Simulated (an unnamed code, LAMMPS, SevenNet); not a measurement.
# Ladder of methods for the surface energy (computed: mean of the (100), (110) and (111) faces) of bcc Fe

Reference value: 2.42 J/m² (measured, temperature not stated, averaged over many facets (from liquid surface tension), our sources range from 2.41 to 2.48; as tabulated in Bhattarai et al. (2019), arXiv:1904.00263).

```
level (code)                         value (J/m²)  difference (%)
-----------------------------------  ------------  --------------
Lennard-Jones jacobson2022 (LAMMPS)          4.66             +93
MEAM library.meam-Fe (LAMMPS)                1.82             -25
SevenNet-0                                   1.71             -29
PBE (unnamed code)                                 2.62            +8.3
r²SCAN (unnamed code)                              2.55            +5.4
```

Leaving aside Lennard-Jones jacobson2022 (doubt noted below): Once the reference is moved by up to 10.0 % (a margin picked here for doubts on the reference and the settings, and for temperature and zero-point motion) and values within 1.7 % count as equal, the nearest can be r²SCAN (+5.4 %), PBE (+8.3 %) or MEAM library.meam-Fe (-25 %).

Computed faces are unreconstructed. Lennard-Jones jacobson2022: pair potentials favour close packing, so symmetry can be all that holds this lattice. Each level is taken at its own relaxed cell. The unnamed code's density-functional and Hartree–Fock values are scalar-relativistic unless marked +SOC, with PAW data made under PBE.

Empirical potentials (Lennard-Jones jacobson2022, MEAM library.meam-Fe) are fitted to chosen data: where that held the value shown, agreement is built in, and what lay outside the fit can be far off. Machine-learned potentials (SevenNet-0) are trained on DFT data, here of bulk crystals (MPtrj): surfaces lie outside that data, so their energies do test the potential.

Differences are worked out from the printed values.

The unnamed code is an electronic-structure program.
